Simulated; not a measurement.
Relaxed-ion elastic tensor of Ge (diamond, space group No. 227) in GPa (Voigt order), LDA (plane waves, PAW); density 5.43 g/cm³, 22.20 Å³ per atom.

```tsv
	1	2	3	4	5	6
1	121	47.1	47.1	0.0	0.0	0.0
2	47.1	121	47.1	0.0	0.0	0.0
3	47.1	47.1	121	0.0	0.0	0.0
4	0.0	0.0	0.0	61.6	0.0	0.0
5	0.0	0.0	0.0	0.0	61.6	0.0
6	0.0	0.0	0.0	0.0	0.0	61.6
```

Task: Is the crystal mechanically stable?

Result: Yes: the smallest eigenvalue of C is 61.6 GPa.

Task: Work out the Voigt, Reuss and Hill averages.

Result: K_V = 71.8, K_R = 71.8, K_H = 71.8; G_V = 51.8, G_R = 48.7, G_H = 50.2 GPa.

Task: Give Young's modulus, Poisson's ratio, Pugh's ratio and the universal anisotropy index.

Result: E = 9KG/(3K + G) = 122 GPa; ν = 0.22; K/G = 1.43 (brittle by the Pugh limit of 1.75); A_U = 5G_V/G_R + K_V/K_R − 6 = 0.32.

Task: Estimate the sound speeds and the Debye temperature.

Result: v_l = √((K + 4G/3)/ρ) = 5050 m/s, v_t = √(G/ρ) = 3040 m/s, mean 3360 m/s; Θ = (h/k)(3n/4πV)^(1/3) v_m = 356 K.

Task: Give the Zener ratio and Young's modulus along [100], [110] and [111].

Result: A = 2C44/(C11 − C12) = 1.66; 1/E = S11 − 2(S11 − S12 − S44/2)Γ with Γ = 0, 1/4, 1/3 gives 94.8, 127, 144 GPa.

Task: Solve the Christoffel equation for the three sound speeds along [100], [110], [111].

Result: Eigenvalues of C_ijkl n_j n_l equal ρv². In km/s, slowest first: [100] 3.37, 3.37, 4.72; [110] 2.61, 3.37, 5.18; [111] 2.89, 2.89, 5.32.

Space group Fd-3m (diamond). The cell was relaxed with LDA under the symmetry of its start; of distortions, only those at the zone centre were tested. The measured gap is 0.79 eV (static lattice; measured zero-point renormalisation of 52 meV added back; as given in Anna Miglio, Véronique Brousseau-Couture, Emile Godbout et al., npj Computational Materials (2020), arXiv:2011.12765), which this level misses. As this level gives no gap, shear constants depend on the k-mesh and smearing (Fermi–Dirac, 0.1 eV here).

Potentials: the earlier of the program's two PAW sets. The files were generated under PBE; for other functionals the program regenerates the frozen cores, and for LDA and PBEsol the local potential too.
